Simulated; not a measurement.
Problem. ZrB$_{2}$ in space group P6/mmm (No. 191; Zr on 1a, B on 2d) is relaxed with LDA in a plane-wave PAW code. What lattice parameters of the conventional cell result?

Solution. a = 3.133 Å, c = 3.489 Å.

Problem. Is it a metal or does it have a gap at this level?

Solution. No gap at this level.

Measured, for comparison: a (Å) 3.170 [room temperature; as given in Yanhui Zhang, Alessandro Lunghi, Stefano Sanvito, Acta Materialia (2020), arXiv:1911.03307] against 3.133; c (Å) 3.532 [room temperature; as given in Yanhui Zhang, Alessandro Lunghi, Stefano Sanvito, Acta Materialia (2020), arXiv:1911.03307] against 3.489. The calculation is for a static lattice.

The LDA relaxation kept the symmetry of its start; of distortions, only those at the zone centre were tested. No spin polarisation was allowed. Scalar-relativistic: spin–orbit coupling is off unless named, which matters more the heavier the elements.

Potentials: the later of the program's two PAW sets.
